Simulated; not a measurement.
# B₂H (doublet): PBE, BLYP, r2SCAN, B97M-V, PBE0, B3LYP, wB97M-V over vertical spin and charge gaps, def2-QZVPP

How well do these functionals follow the top wave-function level for B₂H (doublet) over vertical spin and charge gaps?

Method: def2-QZVPP, all electrons in the functionals; program: unnamed code, Gaussian basis.

The runs, in order: PBE, BLYP, r2SCAN, B97M-V, PBE0, B3LYP, wB97M-V, at charge 0, doublet; charge 0, quartet; charge 1, singlet; charge 1, triplet.

2 further runs of the same task are left out: 2 set aside as unsound or not needed. Runs told in other sessions of the task aren't counted.

### Step 1. The geometry

The geometry is a PBE0/def2-TZVP stationary point (not a proven minimum).

3 atoms, charge 0, spin multiplicity 2.

Atoms are counted from 1 here; the program's logs count them from 0.

Bond lengths: B1–B2 1.523 Å, B1–H3 1.177 Å. Angles: B2–B1–H3 180.0°.

No dispersion term is added; B97M-V, wB97M-V hold VV10 nonlocal correlation. B3LYP takes the VWN-RPA correlation.

The geometry shown and the zero of energy belong to the point charge 0, doublet. The yardstick, UCCSD(T), and other wave-function levels (R restricted, U unrestricted, valence and pair active spaces) come from earlier runs.

### Step 2. PBE, charge 0, doublet

in.yaml reads:

```yaml
crystal:
  periodic: [false, false, false]
  atoms:
    - {symbol: B, position_ang: [0.000000, 0.000000, 0.115089]}
    - {symbol: B, position_ang: [0.000000, 0.000000, -1.407623]}
    - {symbol: H, position_ang: [0.000000, 0.000000, 1.292533]}
basis:
  gaussian: {orbitals: "def2-QZVPP.json"}
magnetization: {spin_polarized: true, initial_magnetization: 1}
hamiltonian: {xc: {name: PBE}}
output: {orbitals: {seedname: orbitals}}
```

Started as:

```
$ dft run in.yaml --threads 1 --pin off --events-out ev --progress --plain --max-ram 2393MiB
```

The program printed (excerpt; [...] marks lines left out):

```text
Functional definition: PBE
  name "PBE"
  cite "Perdew, Burke & Ernzerhof, Phys. Rev. Lett. 77, 3865 (1996) doi:10.1103/PhysRevLett.77.3865"
  parent pbe
[...]
452 factors; their error is unknown
[...]
mean field -1360.65835404 eV, -50.0032722235 hartree, gradient 1.2e-5 eV, S^2 1.755644; 12 other end points of the search recorded, 0 dependent functions left out
reference -1360.65839617 eV, -50.0032737719 hartree; 6, 5 occupied and 138, 139 virtual orbitals, 452 factors
Total energy: -1360.65839617 eV, -50.0032737719 hartree
```

Run time: 17 s. Hardware: 1 thread of Arm Neoverse V2, shared host.

From the report: ⟨S²⟩ of the determinant 1.756 (pure doublet: 0.75). The determinant of PBE (⟨S²⟩ 1.76) is far from a pure spin state, so its energy mixes those of several spin states; that is harmless only where they are near-degenerate.

### Step 3. PBE, charge 0, quartet

in.yaml, as its differences from that of step 2:

```diff
@@ -8,3 +8,3 @@
   gaussian: {orbitals: "def2-QZVPP.json"}
-magnetization: {spin_polarized: true, initial_magnetization: 1}
+magnetization: {spin_polarized: true, initial_magnetization: 3}
 hamiltonian: {xc: {name: PBE}}
```

Launched as before.

The program printed (excerpt; [...] marks lines left out):

```text
Functional definition: PBE
  name "PBE"
  cite "Perdew, Burke & Ernzerhof, Phys. Rev. Lett. 77, 3865 (1996) doi:10.1103/PhysRevLett.77.3865"
  parent pbe
[...]
452 factors; their error is unknown
[...]
mean field -1361.20516512 eV, -50.0233671601 hartree, gradient 1.4e-5 eV, S^2 3.752767; 0 other end points of the search recorded, 0 dependent functions left out
reference -1361.20521110 eV, -50.0233688501 hartree; 7, 4 occupied and 137, 140 virtual orbitals, 452 factors
Total energy: -1361.20521110 eV, -50.0233688501 hartree
```

It took 1.8 s on 1 thread of Arm Neoverse V2, shared host.

From the report: ⟨S²⟩ of the determinant 3.753 (pure quartet: 3.75).

From charge 0, doublet: -12.6 kcal/mol.

### Step 4. PBE, charge 1, singlet

in.yaml, as its differences from that of step 3:

```diff
@@ -8,3 +8,4 @@
   gaussian: {orbitals: "def2-QZVPP.json"}
-magnetization: {spin_polarized: true, initial_magnetization: 3}
+total_charge: 1
+magnetization: {spin_polarized: true, initial_magnetization: 0}
 hamiltonian: {xc: {name: PBE}}
```

Launched as before.

The program printed (excerpt; [...] marks lines left out):

```text
Functional definition: PBE
  name "PBE"
  cite "Perdew, Burke & Ernzerhof, Phys. Rev. Lett. 77, 3865 (1996) doi:10.1103/PhysRevLett.77.3865"
  parent pbe
[...]
452 factors; their error is unknown
[...]
mean field -1351.06878086 eV, -49.6508619093 hartree, gradient 1.7e-5 eV, S^2 1.003441; 13 other end points of the search recorded, 0 dependent functions left out
reference -1351.06882026 eV, -49.6508633572 hartree; 5, 5 occupied and 139, 139 virtual orbitals, 452 factors
Total energy: -1351.06882026 eV, -49.6508633572 hartree
```

Run time: 17 s. Hardware: 1 thread of Arm Neoverse V2, shared host.

From the report: ⟨S²⟩ of the determinant 1.003 (pure singlet: 0.00). The determinant of PBE (⟨S²⟩ 1.00) is far from a pure spin state, so its energy mixes those of several spin states; that is harmless only where they are near-degenerate.

From charge 0, doublet: +221.1 kcal/mol.

### Step 5. PBE, charge 1, triplet

in.yaml, as its differences from that of step 4:

```diff
@@ -9,3 +9,3 @@
 total_charge: 1
-magnetization: {spin_polarized: true, initial_magnetization: 0}
+magnetization: {spin_polarized: true, initial_magnetization: 2}
 hamiltonian: {xc: {name: PBE}}
```

The command is unchanged.

The program printed (excerpt; [...] marks lines left out):

```text
Functional definition: PBE
  name "PBE"
  cite "Perdew, Burke & Ernzerhof, Phys. Rev. Lett. 77, 3865 (1996) doi:10.1103/PhysRevLett.77.3865"
  parent pbe
[...]
452 factors; their error is unknown
[...]
mean field -1351.44137187 eV, -49.6645543764 hartree, gradient 2.2e-5 eV, S^2 2.001905; 6 other end points of the search recorded, 0 dependent functions left out
reference -1351.44141288 eV, -49.6645558834 hartree; 6, 4 occupied and 138, 140 virtual orbitals, 452 factors
Total energy: -1351.44141288 eV, -49.6645558834 hartree
```

Run time: 7.5 s. Hardware: 1 thread of Arm Neoverse V2, shared host.

From the report: ⟨S²⟩ of the determinant 2.002 (pure triplet: 2.00).

From charge 0, doublet: +212.5 kcal/mol.

### Step 6. BLYP, charge 0, doublet

in.yaml reads:

```yaml
crystal:
  periodic: [false, false, false]
  atoms:
    - {symbol: B, position_ang: [0.000000, 0.000000, 0.115089]}
    - {symbol: B, position_ang: [0.000000, 0.000000, -1.407623]}
    - {symbol: H, position_ang: [0.000000, 0.000000, 1.292533]}
basis:
  gaussian: {orbitals: "def2-QZVPP.json"}
magnetization: {spin_polarized: true, initial_magnetization: 1}
hamiltonian: {xc: {name: BLYP}}
```

Same command.

The program printed (excerpt; [...] marks lines left out):

```text
Functional definition: BLYP
  name "BLYP"
  cite "Becke, Phys. Rev. A 38, 3098 (1988) doi:10.1103/PhysRevA.38.3098"
  cite "Lee, Yang & Parr, Phys. Rev. B 37, 785 (1988) doi:10.1103/PhysRevB.37.785"
[...]
452 factors; their error is unknown
[...]
mean field -1362.49565628 eV, -50.0707918357 hartree, gradient 1.0e-5 eV, S^2 1.754408; 12 other end points of the search recorded, 0 dependent functions left out
reference -1362.49592671 eV, -50.0708017737 hartree; 6, 5 occupied and 138, 139 virtual orbitals, 452 factors
Total energy: -1362.49592671 eV, -50.0708017737 hartree
```

Wall time 19 s (1 thread of Arm Neoverse V2, shared host).

From the report: ⟨S²⟩ of the determinant 1.754 (pure doublet: 0.75). The determinant of BLYP (⟨S²⟩ 1.75) is far from a pure spin state, so its energy mixes those of several spin states; that is harmless only where they are near-degenerate.

### Step 7. BLYP, charge 0, quartet

in.yaml, as its differences from that of step 6:

```diff
@@ -8,3 +8,3 @@
   gaussian: {orbitals: "def2-QZVPP.json"}
-magnetization: {spin_polarized: true, initial_magnetization: 1}
+magnetization: {spin_polarized: true, initial_magnetization: 3}
 hamiltonian: {xc: {name: BLYP}}
```

Same command.

The program printed (excerpt; [...] marks lines left out):

```text
Functional definition: BLYP
  name "BLYP"
  cite "Becke, Phys. Rev. A 38, 3098 (1988) doi:10.1103/PhysRevA.38.3098"
  cite "Lee, Yang & Parr, Phys. Rev. B 37, 785 (1988) doi:10.1103/PhysRevB.37.785"
[...]
452 factors; their error is unknown
[...]
mean field -1362.89621303 eV, -50.0855120245 hartree, gradient 1.5e-5 eV, S^2 3.752174; 0 other end points of the search recorded, 0 dependent functions left out
reference -1362.89648617 eV, -50.0855220625 hartree; 7, 4 occupied and 137, 140 virtual orbitals, 452 factors
Total energy: -1362.89648617 eV, -50.0855220625 hartree
```

It took 2 s on 1 thread of Arm Neoverse V2, shared host.

From the report: ⟨S²⟩ of the determinant 3.752 (pure quartet: 3.75).

From charge 0, doublet: -9.2 kcal/mol.

### Step 8. BLYP, charge 1, singlet

in.yaml, as its differences from that of step 7:

```diff
@@ -8,3 +8,4 @@
   gaussian: {orbitals: "def2-QZVPP.json"}
-magnetization: {spin_polarized: true, initial_magnetization: 3}
+total_charge: 1
+magnetization: {spin_polarized: true, initial_magnetization: 0}
 hamiltonian: {xc: {name: BLYP}}
```

Same command.

The program printed (excerpt; [...] marks lines left out):

```text
Functional definition: BLYP
  name "BLYP"
  cite "Becke, Phys. Rev. A 38, 3098 (1988) doi:10.1103/PhysRevA.38.3098"
  cite "Lee, Yang & Parr, Phys. Rev. B 37, 785 (1988) doi:10.1103/PhysRevB.37.785"
[...]
452 factors; their error is unknown
[...]
mean field -1353.15887459 eV, -49.7276714372 hartree, gradient 1.3e-5 eV, S^2 1.002740; 15 other end points of the search recorded, 0 dependent functions left out
reference -1353.15914200 eV, -49.7276812641 hartree; 5, 5 occupied and 139, 139 virtual orbitals, 452 factors
Total energy: -1353.15914200 eV, -49.7276812641 hartree
```

Wall time 21 s (1 thread of Arm Neoverse V2, shared host).

From the report: ⟨S²⟩ of the determinant 1.003 (pure singlet: 0.00). The determinant of BLYP (⟨S²⟩ 1.00) is far from a pure spin state, so its energy mixes those of several spin states; that is harmless only where they are near-degenerate.

From charge 0, doublet: +215.3 kcal/mol.

### Step 9. BLYP, charge 1, triplet

in.yaml, as its differences from that of step 8:

```diff
@@ -9,3 +9,3 @@
 total_charge: 1
-magnetization: {spin_polarized: true, initial_magnetization: 0}
+magnetization: {spin_polarized: true, initial_magnetization: 2}
 hamiltonian: {xc: {name: BLYP}}
```

Launched as before.

The program printed (excerpt; [...] marks lines left out):

```text
Functional definition: BLYP
  name "BLYP"
  cite "Becke, Phys. Rev. A 38, 3098 (1988) doi:10.1103/PhysRevA.38.3098"
  cite "Lee, Yang & Parr, Phys. Rev. B 37, 785 (1988) doi:10.1103/PhysRevB.37.785"
[...]
452 factors; their error is unknown
[...]
mean field -1353.45774770 eV, -49.7386548215 hartree, gradient 3.0e-5 eV, S^2 2.001616; 6 other end points of the search recorded, 0 dependent functions left out
reference -1353.45801516 eV, -49.7386646504 hartree; 6, 4 occupied and 138, 140 virtual orbitals, 452 factors
Total energy: -1353.45801516 eV, -49.7386646504 hartree
```

Wall time 8 s (1 thread of Arm Neoverse V2, shared host).

From the report: ⟨S²⟩ of the determinant 2.002 (pure triplet: 2.00).

From charge 0, doublet: +208.4 kcal/mol.

### Step 10. r2SCAN, charge 0, doublet

in.yaml, as its differences from that of step 9:

```diff
@@ -8,4 +8,3 @@
   gaussian: {orbitals: "def2-QZVPP.json"}
-total_charge: 1
-magnetization: {spin_polarized: true, initial_magnetization: 2}
-hamiltonian: {xc: {name: BLYP}}
+magnetization: {spin_polarized: true, initial_magnetization: 1}
+hamiltonian: {xc: {name: r2SCAN}}
```

The command is unchanged.

The program printed (excerpt; [...] marks lines left out):

```text
Functional definition: r2SCAN
  name "r2SCAN"
  cite "Furness, Kaplan, Ning, Perdew & Sun, J. Phys. Chem. Lett. 11, 8208 (2020) doi:10.1021/acs.jpclett.0c02405"
  cite "Furness, Kaplan, Ning, Perdew & Sun, J. Phys. Chem. Lett. 11, 9248 (2020) doi:10.1021/acs.jpclett.0c03077"
  parent r2scan
[...]
452 factors; their error is unknown
[...]
mean field -1362.31867634 eV, -50.0642879426 hartree, gradient 4.0e-6 eV, S^2 1.762024; 9 other end points of the search recorded, 0 dependent functions left out
reference -1362.31869475 eV, -50.0642886191 hartree; 6, 5 occupied and 138, 139 virtual orbitals, 452 factors
Total energy: -1362.31869475 eV, -50.0642886191 hartree
```

Run time: 23 s. Hardware: 1 thread of Arm Neoverse V2, shared host.

From the report: ⟨S²⟩ of the determinant 1.762 (pure doublet: 0.75). The determinant of r2SCAN (⟨S²⟩ 1.76) is far from a pure spin state, so its energy mixes those of several spin states; that is harmless only where they are near-degenerate.

### Step 11. r2SCAN, charge 0, quartet

in.yaml, as its differences from that of step 10:

```diff
@@ -8,3 +8,3 @@
   gaussian: {orbitals: "def2-QZVPP.json"}
-magnetization: {spin_polarized: true, initial_magnetization: 1}
+magnetization: {spin_polarized: true, initial_magnetization: 3}
 hamiltonian: {xc: {name: r2SCAN}}
```

Launched as before.

The program printed (excerpt; [...] marks lines left out):

```text
Functional definition: r2SCAN
  name "r2SCAN"
  cite "Furness, Kaplan, Ning, Perdew & Sun, J. Phys. Chem. Lett. 11, 8208 (2020) doi:10.1021/acs.jpclett.0c02405"
  cite "Furness, Kaplan, Ning, Perdew & Sun, J. Phys. Chem. Lett. 11, 9248 (2020) doi:10.1021/acs.jpclett.0c03077"
  parent r2scan
[...]
452 factors; their error is unknown
[...]
mean field -1362.78874385 eV, -50.0815626052 hartree, gradient 3.0e-5 eV, S^2 3.755096; 0 other end points of the search recorded, 0 dependent functions left out
reference -1362.78876258 eV, -50.0815632934 hartree; 7, 4 occupied and 137, 140 virtual orbitals, 452 factors
Total energy: -1362.78876258 eV, -50.0815632934 hartree
```

Wall time 3.6 s (1 thread of Arm Neoverse V2, shared host).

From the report: ⟨S²⟩ of the determinant 3.755 (pure quartet: 3.75).

From charge 0, doublet: -10.8 kcal/mol.

### Step 12. r2SCAN, charge 1, singlet

in.yaml, as its differences from that of step 11:

```diff
@@ -8,3 +8,4 @@
   gaussian: {orbitals: "def2-QZVPP.json"}
-magnetization: {spin_polarized: true, initial_magnetization: 3}
+total_charge: 1
+magnetization: {spin_polarized: true, initial_magnetization: 0}
 hamiltonian: {xc: {name: r2SCAN}}
```

Launched as before.

The program printed (excerpt; [...] marks lines left out):

```text
Functional definition: r2SCAN
  name "r2SCAN"
  cite "Furness, Kaplan, Ning, Perdew & Sun, J. Phys. Chem. Lett. 11, 8208 (2020) doi:10.1021/acs.jpclett.0c02405"
  cite "Furness, Kaplan, Ning, Perdew & Sun, J. Phys. Chem. Lett. 11, 9248 (2020) doi:10.1021/acs.jpclett.0c03077"
  parent r2scan
[...]
452 factors; their error is unknown
[...]
mean field -1352.59548379 eV, -49.7069672073 hartree, gradient 2.0e-5 eV, S^2 1.007286; 11 other end points of the search recorded, 0 dependent functions left out
reference -1352.59549711 eV, -49.7069676965 hartree; 5, 5 occupied and 139, 139 virtual orbitals, 452 factors
Total energy: -1352.59549711 eV, -49.7069676965 hartree
```

Run time: 34 s. Hardware: 1 thread of Arm Neoverse V2, shared host; peak memory 0.25 GiB.

From the report: ⟨S²⟩ of the determinant 1.007 (pure singlet: 0.00). The determinant of r2SCAN (⟨S²⟩ 1.01) is far from a pure spin state, so its energy mixes those of several spin states; that is harmless only where they are near-degenerate.

From charge 0, doublet: +224.2 kcal/mol.

### Step 13. r2SCAN, charge 1, triplet

in.yaml, as its differences from that of step 12:

```diff
@@ -9,3 +9,3 @@
 total_charge: 1
-magnetization: {spin_polarized: true, initial_magnetization: 0}
+magnetization: {spin_polarized: true, initial_magnetization: 2}
 hamiltonian: {xc: {name: r2SCAN}}
```

The command is unchanged.

The program printed (excerpt; [...] marks lines left out):

```text
Functional definition: r2SCAN
  name "r2SCAN"
  cite "Furness, Kaplan, Ning, Perdew & Sun, J. Phys. Chem. Lett. 11, 8208 (2020) doi:10.1021/acs.jpclett.0c02405"
  cite "Furness, Kaplan, Ning, Perdew & Sun, J. Phys. Chem. Lett. 11, 9248 (2020) doi:10.1021/acs.jpclett.0c03077"
  parent r2scan
[...]
452 factors; their error is unknown
[...]
mean field -1353.03933375 eV, -49.7232783922 hartree, gradient 6.7e-5 eV, S^2 2.004177; 6 other end points of the search recorded, 0 dependent functions left out
reference -1353.03934702 eV, -49.7232788798 hartree; 6, 4 occupied and 138, 140 virtual orbitals, 452 factors
Total energy: -1353.03934702 eV, -49.7232788798 hartree
```

Run time: 14 s. Hardware: 1 thread of Arm Neoverse V2, shared host.

From the report: ⟨S²⟩ of the determinant 2.004 (pure triplet: 2.00).

From charge 0, doublet: +214.0 kcal/mol.

### Step 14. B97M-V, charge 0, doublet

in.yaml, as its differences from that of step 13:

```diff
@@ -8,4 +8,3 @@
   gaussian: {orbitals: "def2-QZVPP.json"}
-total_charge: 1
-magnetization: {spin_polarized: true, initial_magnetization: 2}
-hamiltonian: {xc: {name: r2SCAN}}
+magnetization: {spin_polarized: true, initial_magnetization: 1}
+hamiltonian: {xc: {name: B97M-V}}
```

Launched as before.

The program printed (excerpt; [...] marks lines left out):

```text
Functional definition: B97M-V
  name "B97M-V"
  cite "Mardirossian & Head-Gordon, J. Chem. Phys. 142, 074111 (2015) doi:10.1063/1.4907719"
  cite "Becke, J. Chem. Phys. 107, 8554 (1997) doi:10.1063/1.475007"
  cite "Vydrov & Van Voorhis, J. Chem. Phys. 133, 244103 (2010) doi:10.1063/1.3521275"
  # Of w^i u^j: cxij and so on, Table III.
[...]
  gx(w, u) = cx00 + cx01*u + cx02*u^2 + (cx10 + cx11*u)*w
[...]
  gos(w, u) = cos00 + cos01*u + cos03*u^3 + cos10*w + cos32*w^3*u^2
[...]
      + integral(e_c_pw_mod_opposite_spin*gos(b97_w_opposite, b97_u_opposite)) + vv10(b, c)
452 factors; their error is unknown
[...]
mean field -1363.54451916 eV, -50.1093368356 hartree, gradient 6.4e-6 eV, S^2 1.754842; 15 other end points of the search recorded, 0 dependent functions left out
reference -1363.54457921 eV, -50.1093390424 hartree; 6, 5 occupied and 138, 139 virtual orbitals, 452 factors
Total energy: -1363.54457921 eV, -50.1093390424 hartree
```

Run time: 55 s. Hardware: 1 thread of Arm Neoverse V2, shared host; peak memory 0.3 GiB.

From the report: ⟨S²⟩ of the determinant 1.755 (pure doublet: 0.75). The determinant of B97M-V (⟨S²⟩ 1.75) is far from a pure spin state, so its energy mixes those of several spin states; that is harmless only where they are near-degenerate.

### Step 15. B97M-V, charge 0, quartet

in.yaml, as its differences from that of step 14:

```diff
@@ -8,3 +8,3 @@
   gaussian: {orbitals: "def2-QZVPP.json"}
-magnetization: {spin_polarized: true, initial_magnetization: 1}
+magnetization: {spin_polarized: true, initial_magnetization: 3}
 hamiltonian: {xc: {name: B97M-V}}
```

Same command.

The program printed (excerpt; [...] marks lines left out):

```text
Functional definition: B97M-V
  name "B97M-V"
  cite "Mardirossian & Head-Gordon, J. Chem. Phys. 142, 074111 (2015) doi:10.1063/1.4907719"
  cite "Becke, J. Chem. Phys. 107, 8554 (1997) doi:10.1063/1.475007"
  cite "Vydrov & Van Voorhis, J. Chem. Phys. 133, 244103 (2010) doi:10.1063/1.3521275"
  # Of w^i u^j: cxij and so on, Table III.
[...]
  gx(w, u) = cx00 + cx01*u + cx02*u^2 + (cx10 + cx11*u)*w
[...]
  gos(w, u) = cos00 + cos01*u + cos03*u^3 + cos10*w + cos32*w^3*u^2
[...]
      + integral(e_c_pw_mod_opposite_spin*gos(b97_w_opposite, b97_u_opposite)) + vv10(b, c)
452 factors; their error is unknown
[...]
mean field -1364.26268923 eV, -50.1357290989 hartree, gradient 4.0e-5 eV, S^2 3.755383; 0 other end points of the search recorded, 0 dependent functions left out
reference -1364.26275406 eV, -50.1357314811 hartree; 7, 4 occupied and 137, 140 virtual orbitals, 452 factors
Total energy: -1364.26275406 eV, -50.1357314811 hartree
```

Wall time 5.5 s (1 thread of Arm Neoverse V2, shared host).

From the report: ⟨S²⟩ of the determinant 3.755 (pure quartet: 3.75).

From charge 0, doublet: -16.6 kcal/mol.

### Step 16. B97M-V, charge 1, singlet

in.yaml, as its differences from that of step 15:

```diff
@@ -8,3 +8,4 @@
   gaussian: {orbitals: "def2-QZVPP.json"}
-magnetization: {spin_polarized: true, initial_magnetization: 3}
+total_charge: 1
+magnetization: {spin_polarized: true, initial_magnetization: 0}
 hamiltonian: {xc: {name: B97M-V}}
```

Launched as before.

The program printed (excerpt; [...] marks lines left out):

```text
Functional definition: B97M-V
  name "B97M-V"
  cite "Mardirossian & Head-Gordon, J. Chem. Phys. 142, 074111 (2015) doi:10.1063/1.4907719"
  cite "Becke, J. Chem. Phys. 107, 8554 (1997) doi:10.1063/1.475007"
  cite "Vydrov & Van Voorhis, J. Chem. Phys. 133, 244103 (2010) doi:10.1063/1.3521275"
  # Of w^i u^j: cxij and so on, Table III.
[...]
  gx(w, u) = cx00 + cx01*u + cx02*u^2 + (cx10 + cx11*u)*w
[...]
  gos(w, u) = cos00 + cos01*u + cos03*u^3 + cos10*w + cos32*w^3*u^2
[...]
      + integral(e_c_pw_mod_opposite_spin*gos(b97_w_opposite, b97_u_opposite)) + vv10(b, c)
452 factors; their error is unknown
[...]
mean field -1354.03232302 eV, -49.7597700751 hartree, gradient 1.4e-5 eV, S^2 1.003267; 15 other end points of the search recorded, 0 dependent functions left out
reference -1354.03237998 eV, -49.7597721683 hartree; 5, 5 occupied and 139, 139 virtual orbitals, 452 factors
Total energy: -1354.03237998 eV, -49.7597721683 hartree
```

It took 80 s on 1 thread of Arm Neoverse V2, shared host; peak memory 0.3 GiB.

From the report: ⟨S²⟩ of the determinant 1.003 (pure singlet: 0.00). The determinant of B97M-V (⟨S²⟩ 1.00) is far from a pure spin state, so its energy mixes those of several spin states; that is harmless only where they are near-degenerate.

From charge 0, doublet: +219.4 kcal/mol.

### Step 17. B97M-V, charge 1, triplet

in.yaml, as its differences from that of step 16:

```diff
@@ -9,3 +9,3 @@
 total_charge: 1
-magnetization: {spin_polarized: true, initial_magnetization: 0}
+magnetization: {spin_polarized: true, initial_magnetization: 2}
 hamiltonian: {xc: {name: B97M-V}}
```

The command is unchanged.

The program printed (excerpt; [...] marks lines left out):

```text
Functional definition: B97M-V
  name "B97M-V"
  cite "Mardirossian & Head-Gordon, J. Chem. Phys. 142, 074111 (2015) doi:10.1063/1.4907719"
  cite "Becke, J. Chem. Phys. 107, 8554 (1997) doi:10.1063/1.475007"
  cite "Vydrov & Van Voorhis, J. Chem. Phys. 133, 244103 (2010) doi:10.1063/1.3521275"
  # Of w^i u^j: cxij and so on, Table III.
[...]
  gx(w, u) = cx00 + cx01*u + cx02*u^2 + (cx10 + cx11*u)*w
[...]
  gos(w, u) = cos00 + cos01*u + cos03*u^3 + cos10*w + cos32*w^3*u^2
[...]
      + integral(e_c_pw_mod_opposite_spin*gos(b97_w_opposite, b97_u_opposite)) + vv10(b, c)
452 factors; their error is unknown
[...]
mean field -1354.55338301 eV, -49.7789186765 hartree, gradient 3.2e-5 eV, S^2 2.002586; 6 other end points of the search recorded, 0 dependent functions left out
reference -1354.55344154 eV, -49.7789208273 hartree; 6, 4 occupied and 138, 140 virtual orbitals, 452 factors
Total energy: -1354.55344154 eV, -49.7789208273 hartree
```

It took 21 s on 1 thread of Arm Neoverse V2, shared host.

From the report: ⟨S²⟩ of the determinant 2.003 (pure triplet: 2.00).

From charge 0, doublet: +207.3 kcal/mol.

[end of part 1 of 2]
